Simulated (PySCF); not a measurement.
# CH₃Cl: a look at the electrons, part 2 of 3

For CH₃Cl, the scripts below analyse its density (charges, bond critical points, surface potential), compute its lowest excited states and measure its response to a uniform field.

PySCF 2.14.0; Gaussian basis, gas phase. Earlier steps stand in the parts before.

### 4 Excited states (BHandHLYP/def2-svpd)

Contents of input.py:

```python
import numpy as np
from pyscf import gto, scf, dft, tdscf
from pyscf.scf import atom_ks, atom_hf
from scipy.linalg import block_diag

def solve(mol, dm0=None, hcore=None):
    mf = (dft.UKS if mol.spin else dft.RKS)(mol, xc='bhandhlyp')
    mf.grids.level = 3
    mf = mf.density_fit(auxbasis='def2-universal-jkfit')
    mf.conv_tol, mf.max_cycle = 1e-8, 80
    if hcore is not None:
        mf.get_hcore = lambda *args: hcore
    mf.kernel(dm0)
    if not mf.converged:
        mf = mf.newton().run(mf.mo_coeff, mf.mo_occ, max_cycle=30)
    assert mf.converged, 'SCF not converged'
    return mf

mol = gto.M(atom='''
C     -1.12281     0.00000     0.00000
Cl     0.65444     0.00000     0.00000
H     -1.46285    -0.69042     0.76544
H     -1.46286     1.00809     0.21520
H     -1.46285    -0.31769    -0.98063
''', basis='def2-svpd', charge=0, spin=0, verbose=4)
mf = solve(mol)
td = mf.TDA()
td.nstates, td.singlet, td.conv_tol = 4, True, 1e-5
td.kernel()
td.analyze()
x, y = np.array([p[0] for p in td.xy]), np.array([p[1] + 0 * p[0] for p in td.xy])
f, mu = td.oscillator_strength(), td.transition_dipole()
nto = [td.get_nto(state=i + 1, verbose=4) for i in range(len(td.e))]
# spherically averaged free atoms, for the promolecule
atm = atom_ks.get_atm_nrks(mol, xc='bhandhlyp')
pro = block_diag(*[(atm[a[0]][2] * atm[a[0]][3]) @ atm[a[0]][2].T for a in mol._atom])
np.savez('result.npz', e=td.e, f=f, ok=td.converged, w=[n[0] for n in nto], nto=[n[1] for n in nto], x=x, y=y, c=mf.mo_coeff, occ=mf.mo_occ, eps=mf.mo_energy, pro=pro, mu=mu)
```

Started as:

```sh
$ OMP_NUM_THREADS=1 python input.py
```

What it wrote:

```text
[ENV] PYSCF_TMPDIR <dir>
[ENV] PYSCF_MAX_MEMORY 1375
[INPUT] verbose = 4
[INPUT] num. atoms = 5
[INPUT] num. electrons = 26
[INPUT] charge = 0
[INPUT] spin (= nelec alpha-beta = 2S) = 0
[INPUT] symmetry False subgroup None
[INPUT] Mole.unit = angstrom
[INPUT] Symbol           X                Y                Z      unit          X                Y                Z       unit  Magmom
[INPUT]  1 C     -1.122810000000   0.000000000000   0.000000000000 AA   -2.121803389923   0.000000000000   0.000000000000 Bohr   0.0
[INPUT]  2 Cl     0.654440000000   0.000000000000   0.000000000000 AA    1.236712364960   0.000000000000   0.000000000000 Bohr   0.0
[INPUT]  3 H     -1.462850000000  -0.690420000000   0.765440000000 AA   -2.764385861320  -1.304704710922   1.446471964787 Bohr   0.0
[INPUT]  4 H     -1.462860000000   1.008090000000   0.215200000000 AA   -2.764404758581   1.905014008913   0.406669062006 Bohr   0.0
[INPUT]  5 H     -1.462850000000  -0.317690000000  -0.980630000000 AA   -2.764385861320  -0.600347092513  -1.853122129532 Bohr   0.0

nuclear repulsion = 51.4955233543371
number of shells = 31
number of NR pGTOs = 105
number of NR cGTOs = 71
basis = def2-svpd
ecp = {}

******** <class 'pyscf.df.df_jk.DFRKS'> ********
method = DFRKS
initial guess = minao
damping factor = 0
level_shift factor = 0
DIIS = <class 'pyscf.scf.diis.CDIIS'>
diis_start_cycle = 1
diis_space = 8
diis_damp = 0
SCF conv_tol = 1e-08
SCF conv_tol_grad = None
SCF max_cycles = 80
direct_scf = False
XC library pyscf.dft.libxc version 7.0.0
    S. Lehtola, C. Steigemann, M. J.T. Oliveira, and M. A.L. Marques.,  SoftwareX 7, 1–5 (2018)
XC functionals = bhandhlyp
    A. D. Becke.,  J. Chem. Phys. 98, 1372 (1993)
    Defined through Gaussian implementation.
radial grids:
    Treutler-Ahlrichs [JCP 102, 346 (1995); DOI:10.1063/1.469408] (M4) radial grids

becke partition: Becke, JCP 88, 2547 (1988); DOI:10.1063/1.454033
pruning grids: <function nwchem_prune at 0x7a5e42587600>
grids dens level: 3
symmetrized grids: False
atomic radii adjust function: <function treutler_atomic_radii_adjust at 0x7a5e42587ba0>
small_rho_cutoff = 0
Set gradient conv threshold to 0.0001
Initial guess from minao.
tot grids = 62424
******** <class 'pyscf.df.df.DF'> ********
auxbasis = def2-universal-jkfit
init E= -499.899986663572
  HOMO = -0.365823157539314  LUMO = -0.0104083829543691  gap/eV = 9.67133
cycle= 1 E= -499.902229857054  delta_E= -0.00224  |g|= 0.189  |ddm|=  2.2
  HOMO = -0.337288422579863  LUMO = 0.0311238749644742  gap/eV = 10.02501
cycle= 2 E= -499.907766726473  delta_E= -0.00554  |g|= 0.157  |ddm|= 0.457
  HOMO = -0.359016173847086  LUMO = 0.0382164040039035  gap/eV = 10.80925
cycle= 3 E= -499.914241177391  delta_E= -0.00647  |g|= 0.0197  |ddm|= 0.216
  HOMO = -0.362571130316362  LUMO = 0.0378004798999729  gap/eV = 10.89467
cycle= 4 E= -499.914348141723  delta_E= -0.000107  |g|= 0.00671  |ddm|= 0.0333
  HOMO = -0.360964728782994  LUMO = 0.038441337919036  gap/eV = 10.86839
cycle= 5 E= -499.91436041851  delta_E= -1.23e-05  |g|= 0.000904  |ddm|= 0.0121
  HOMO = -0.361186637280543  LUMO = 0.0383806673771865  gap/eV = 10.87278
cycle= 6 E= -499.914360726859  delta_E= -3.08e-07  |g|= 0.000293  |ddm|= 0.00172
  HOMO = -0.361144250390706  LUMO = 0.0383925483128089  gap/eV = 10.87195
cycle= 7 E= -499.914360757457  delta_E= -3.06e-08  |g|= 5.28e-05  |ddm|= 0.000567
  HOMO = -0.361157169659254  LUMO = 0.0383952011586004  gap/eV = 10.87237
cycle= 8 E= -499.914360758719  delta_E= -1.26e-09  |g|= 4.19e-06  |ddm|= 0.000118
  HOMO = -0.361156446319395  LUMO = 0.0383952141426009  gap/eV = 10.87235
Extra cycle  E= -499.914360758727  delta_E= -8.3e-12  |g|= 1.88e-06  |ddm|= 9.69e-06
converged SCF energy = -499.914360758727

******** <class 'pyscf.tdscf.rks.TDA'> for <class 'pyscf.df.df_jk.DFRKS'> ********
nstates = 4 singlet
deg_eia_thresh = 1.000e-03
wfnsym = None
conv_tol = 1e-05
eigh lindep = 1e-12
eigh level_shift = 0
eigh max_cycle = 100

Excitation energies (eV)
[7.67491971 7.67493544 8.50484152 8.50486924]

** Singlet excitation energies and oscillator strengths **
Excited State   1:      7.67492 eV    161.54 nm  f=0.0033
      13 -> 14       -0.56099
      13 -> 15        0.35992
      13 -> 19        0.21249
Excited State   2:      7.67494 eV    161.54 nm  f=0.0033
      12 -> 14        0.56099
      12 -> 15       -0.35993
      12 -> 19       -0.21249
Excited State   3:      8.50484 eV    145.78 nm  f=0.0255
      13 -> 14       -0.36842
      13 -> 15       -0.58148
      13 -> 18        0.10032
Excited State   4:      8.50487 eV    145.78 nm  f=0.0255
      12 -> 14       -0.36842
      12 -> 15       -0.58148
      12 -> 18        0.10032

** Transition electric dipole moments (AU) **
state          X           Y           Z        Dip. S.      Osc.
  1        -0.0000     -0.0669      0.1146      0.0176      0.0033
  2        -0.0000     -0.1146     -0.0669      0.0176      0.0033
  3        -0.0000      0.2154     -0.2758      0.1225      0.0255
  4        -0.0000     -0.2758     -0.2154      0.1225      0.0255

** Transition velocity dipole moments (imaginary part, AU) **
state          X           Y           Z        Dip. S.      Osc.
  1        -0.0000     -0.0575      0.0986      0.0130      0.0308
  2        -0.0000     -0.0986     -0.0575      0.0130      0.0308
  3        -0.0000      0.0597     -0.0765      0.0094      0.0201
  4        -0.0000     -0.0765     -0.0597      0.0094      0.0201

** Transition magnetic dipole moments (imaginary part, AU) **
state          X           Y           Z
  1        -0.0000     -0.1953     -0.1140
  2        -0.0000      0.1140     -0.1953
  3        -0.0000     -0.7185     -0.5610
  4         0.0000     -0.5610      0.7185
State 1: 7.67492 eV  NTO largest component 0.9930062700208154
    occ-NTO: 0.999912 (MO #13)
    vir-NTO: 0.796188 (MO #14) + -0.510879 (MO #15) + -0.301608 (MO #19)
State 2: 7.67494 eV  NTO largest component 0.9930062817864732
    occ-NTO: 0.999912 (MO #12)
    vir-NTO: 0.796186 (MO #14) + -0.510882 (MO #15) + -0.301607 (MO #19)
State 3: 8.50484 eV  NTO largest component 0.9959920963124048
    occ-NTO: 0.988876 (MO #13)
    vir-NTO: 0.528361 (MO #14) + 0.833001 (MO #15)
State 4: 8.50487 eV  NTO largest component 0.9959923010283638
    occ-NTO: 0.988876 (MO #12)
    vir-NTO: 0.528364 (MO #14) + 0.833001 (MO #15)
Spherically averaged atomic KS for {'H', 'Cl', 'C'}

******** <class 'pyscf.scf.atom_ks.AtomSphAverageRKS'> ********
method = AtomSphAverageRKS
initial guess = vsap
damping factor = 0
level_shift factor = 0
diis_start_cycle = 1
diis_space = 12
SCF conv_tol = 1e-09
SCF conv_tol_grad = None
SCF max_cycles = 50
direct_scf = True
direct_scf_tol = 1e-13
XC library pyscf.dft.libxc version 7.0.0
    S. Lehtola, C. Steigemann, M. J.T. Oliveira, and M. A.L. Marques.,  SoftwareX 7, 1–5 (2018)
XC functionals = bhandhlyp
    A. D. Becke.,  J. Chem. Phys. 98, 1372 (1993)
    Defined through Gaussian implementation.
radial grids:
    Treutler-Ahlrichs [JCP 102, 346 (1995); DOI:10.1063/1.469408] (M4) radial grids

becke partition: Becke, JCP 88, 2547 (1988); DOI:10.1063/1.454033
pruning grids: <function nwchem_prune at 0x7a5e42587600>
grids dens level: 3
symmetrized grids: False
atomic radii adjust function: <function treutler_atomic_radii_adjust at 0x7a5e42587ba0>
User specified grid scheme (100, 434)
small_rho_cutoff = 0
Set gradient conv threshold to 3.16228e-05
tot grids = 24752
init E= 13.9164975395599
cycle= 1 E= 13.8980350321872  delta_E= -0.0185  |g|=    0  |ddm|= 0.455
cycle= 2 E= 13.8951660701719  delta_E= -0.00287  |g|=    0  |ddm|= 0.188
cycle= 3 E= 13.8945306004514  delta_E= -0.000635  |g|=    0  |ddm|= 0.0883
cycle= 4 E= 13.8943854262172  delta_E= -0.000145  |g|=    0  |ddm|= 0.0424
cycle= 5 E= 13.894351769967  delta_E= -3.37e-05  |g|=    0  |ddm|= 0.0204
cycle= 6 E= 13.8943439943642  delta_E= -7.78e-06  |g|=    0  |ddm|= 0.00981
cycle= 7 E= 13.8943421941124  delta_E= -1.8e-06  |g|=    0  |ddm|= 0.00472
cycle= 8 E= 13.8943417777115  delta_E= -4.16e-07  |g|=    0  |ddm|= 0.00227
cycle= 9 E= 13.8943416813515  delta_E= -9.64e-08  |g|=    0  |ddm|= 0.00109
cycle= 10 E= 13.8943416590578  delta_E= -2.23e-08  |g|=    0  |ddm|= 0.000525
cycle= 11 E= 13.8943416538994  delta_E= -5.16e-09  |g|=    0  |ddm|= 0.000253
cycle= 12 E= 13.8943416523819  delta_E= -1.52e-09  |g|=    0  |ddm|= 6.97e-05
cycle= 13 E= 13.8943416523498  delta_E= -3.21e-11  |g|=    0  |ddm|= 8.63e-06
Extra cycle  E= 13.8943416523474  delta_E= -2.48e-12  |g|=    0  |ddm|= 5.55e-06
Atomic HF for atom  C  converged. SCF energy = 13.8943416523474

******** <class 'pyscf.scf.atom_ks.AtomSphAverageRKS'> ********
method = AtomSphAverageRKS
initial guess = vsap
damping factor = 0
level_shift factor = 0
diis_start_cycle = 1
diis_space = 12
SCF conv_tol = 1e-09
SCF conv_tol_grad = None
SCF max_cycles = 50
direct_scf = True
direct_scf_tol = 1e-13
XC library pyscf.dft.libxc version 7.0.0
    S. Lehtola, C. Steigemann, M. J.T. Oliveira, and M. A.L. Marques.,  SoftwareX 7, 1–5 (2018)
XC functionals = bhandhlyp
    A. D. Becke.,  J. Chem. Phys. 98, 1372 (1993)
    Defined through Gaussian implementation.
radial grids:
    Treutler-Ahlrichs [JCP 102, 346 (1995); DOI:10.1063/1.469408] (M4) radial grids

becke partition: Becke, JCP 88, 2547 (1988); DOI:10.1063/1.454033
pruning grids: <function nwchem_prune at 0x7a5e42587600>
grids dens level: 3
symmetrized grids: False
atomic radii adjust function: <function treutler_atomic_radii_adjust at 0x7a5e42587ba0>
User specified grid scheme (100, 434)
small_rho_cutoff = 0
Set gradient conv threshold to 3.16228e-05
tot grids = 23744
init E= -408.404623201307
cycle= 1 E= -408.4083595917  delta_E= -0.00374  |g|=    0  |ddm|= 0.166
cycle= 2 E= -408.4085658185  delta_E= -0.000206  |g|=    0  |ddm|= 0.0653
cycle= 3 E= -408.408617804822  delta_E= -5.2e-05  |g|=    0  |ddm|= 0.0312
cycle= 4 E= -408.408632209358  delta_E= -1.44e-05  |g|=    0  |ddm|= 0.0159
cycle= 5 E= -408.408635290865  delta_E= -3.08e-06  |g|=    0  |ddm|= 0.0077
cycle= 6 E= -408.40863614893  delta_E= -8.58e-07  |g|=    0  |ddm|= 0.00386
cycle= 7 E= -408.408636330927  delta_E= -1.82e-07  |g|=    0  |ddm|= 0.00187
cycle= 8 E= -408.408636381626  delta_E= -5.07e-08  |g|=    0  |ddm|= 0.000937
cycle= 9 E= -408.408636392376  delta_E= -1.08e-08  |g|=    0  |ddm|= 0.000456
cycle= 10 E= -408.408636395371  delta_E= -3e-09  |g|=    0  |ddm|= 0.000228
cycle= 11 E= -408.408636396215  delta_E= -8.44e-10  |g|=    0  |ddm|= 6.22e-05
Extra cycle  E= -408.408636396229  delta_E= -1.44e-11  |g|=    0  |ddm|= 1.65e-05
Atomic HF for atom  Cl  converged. SCF energy = -408.408636396229

******** <class 'pyscf.scf.atom_ks.AtomSphAverageRKS'> ********
method = AtomSphAverageRKS
initial guess = vsap
damping factor = 0
level_shift factor = 0
diis_start_cycle = 1
diis_space = 12
SCF conv_tol = 1e-09
SCF conv_tol_grad = None
SCF max_cycles = 50
direct_scf = True
direct_scf_tol = 1e-13
XC library pyscf.dft.libxc version 7.0.0
    S. Lehtola, C. Steigemann, M. J.T. Oliveira, and M. A.L. Marques.,  SoftwareX 7, 1–5 (2018)
XC functionals = bhandhlyp
    A. D. Becke.,  J. Chem. Phys. 98, 1372 (1993)
    Defined through Gaussian implementation.
radial grids:
    Treutler-Ahlrichs [JCP 102, 346 (1995); DOI:10.1063/1.469408] (M4) radial grids

becke partition: Becke, JCP 88, 2547 (1988); DOI:10.1063/1.454033
pruning grids: <function nwchem_prune at 0x7a5e42587600>
grids dens level: 3
symmetrized grids: False
atomic radii adjust function: <function treutler_atomic_radii_adjust at 0x7a5e42587ba0>
User specified grid scheme (100, 434)
small_rho_cutoff = 0
Set gradient conv threshold to 3.16228e-05
tot grids = 26240
init E= 51.0882252369251
cycle= 1 E= 51.082868905021  delta_E= -0.00536  |g|=    0  |ddm|= 0.171
cycle= 2 E= 51.0828649777757  delta_E= -3.93e-06  |g|=    0  |ddm|= 0.00457
cycle= 3 E= 51.0828649733301  delta_E= -4.45e-09  |g|=    0  |ddm|= 0.000154
cycle= 4 E= 51.0828649733263  delta_E= -3.82e-12  |g|=    0  |ddm|= 2.58e-06
Extra cycle  E= 51.0828649733252  delta_E= -1.17e-12  |g|=    0  |ddm|= 2.49e-06
Atomic HF for atom  H  converged. SCF energy = 51.0828649733252
```

Run time: 29 s. Hardware: 1 thread of Intel Xeon Platinum 8259CL at 2.50GHz (Skylake/Cascade Lake), shared host; peak memory 0.39 GiB.

### 5 What the saved matrices give

TDA singlet states:

```csv
state,energy (eV),f,leading pair's weight
S1,7.67,0.003,0.99
S2,7.67,0.003,0.99
S3,8.51,0.025,1.00
S4,8.51,0.025,1.00
```

(Continued in part 3 of 3.)
